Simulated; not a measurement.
Ag: computed property card

Ag:
```yaml
crystal:
  lattice:
    - [0.00000, 2.04192, 2.04192]
    - [2.04192, 0.00000, 2.04192]
    - [2.04192, 2.04192, 0.00000]
  atoms:
    - { symbol: Ag, position: [0.00000, 0.00000, 0.00000] }
```

Space group Fm-3m (No. 225), fcc (Cu type); conventional cell a = b = c = 4.0838 Å, α = β = γ = 90.00°.

Method: plane-wave PAW r²SCAN+D4. The cell and atoms are relaxed at this level. Other levels are named where they apply.

**Cell and energy**

```
Property              Result
---------------  -----------
Volume per atom     17.03 Å³
Density          10.52 g/cm³
```

**Electronic structure**

```
Quantity                                                                    Result
------------------------------------  --------------------------------------------
Electronic character                                             metallic (no gap)
Density of states at the Fermi level  0.26 states/eV per atom (mean over ±0.08 eV)
```

**Mechanics**

```
Quantity                                                                       Value
--------------------------------------------  --------------------------------------
Bulk modulus (Birch–Murnaghan fit)                                         1080 kbar
Pressure derivative B′                                                           5.7
Elastic constants (relaxed ions, GPa)              C11 = 130, C12 = 99.1, C44 = 45.7
Mechanical stability                          stable (all eigenvalues of C positive)
Hill bulk and shear moduli                                          109 and 29.7 GPa
Young's modulus                                                             81.8 GPa
Poisson's ratio                                                                 0.38
Debye temperature from the elastic constants                                   219 K
```

Measured values beside these (the calculation is for a static lattice, so differences also hold thermal and zero-point effects unless the basis says static lattice):

```tsv
quantity	measured	r²SCAN+D4	basis and source
a (Å)	4.062	4.084	static lattice; 0 K; static lattice: zero-point anharmonic expansion removed; as given in Daniel Mejia-Rodriguez, S. B. Trickey, Physical review. B. (2018), arXiv:1807.09216
B₀ (GPa)	110	108	static lattice; 0 K; corrected for temperature and zero-point phonon effects; as given in H. Levämäki, M. P. J. Punkkinen, K. Kokko et al., Physical Review B (2014), arXiv:1402.3671
C11 (GPa)	131	130	0 K or low temperature; 0 K; low-temperature values given for 0 K; zero-point effects included; as given in Changle Li, Song Lu, Levente Vitos, Scripta Materialia (2021), arXiv:2102.01972
C12 (GPa)	97.3	99.1	0 K or low temperature; 0 K; low-temperature values given for 0 K; zero-point effects included; as given in Changle Li, Song Lu, Levente Vitos, Scripta Materialia (2021), arXiv:2102.01972
C44 (GPa)	51.1	45.7	0 K or low temperature; 0 K; low-temperature values given for 0 K; zero-point effects included; as given in Changle Li, Song Lu, Levente Vitos, Scripta Materialia (2021), arXiv:2102.01972
```

The r²SCAN+D4 relaxation kept the symmetry of its start. The run is not spin-polarised. The pairwise dispersion correction was not fitted to metals. As this level gives no gap, shear constants depend on the k-mesh and smearing (Fermi–Dirac, 0.1 eV here). Spin–orbit coupling is left out wherever it is not named.

Potentials: the later of the program's two PAW sets.
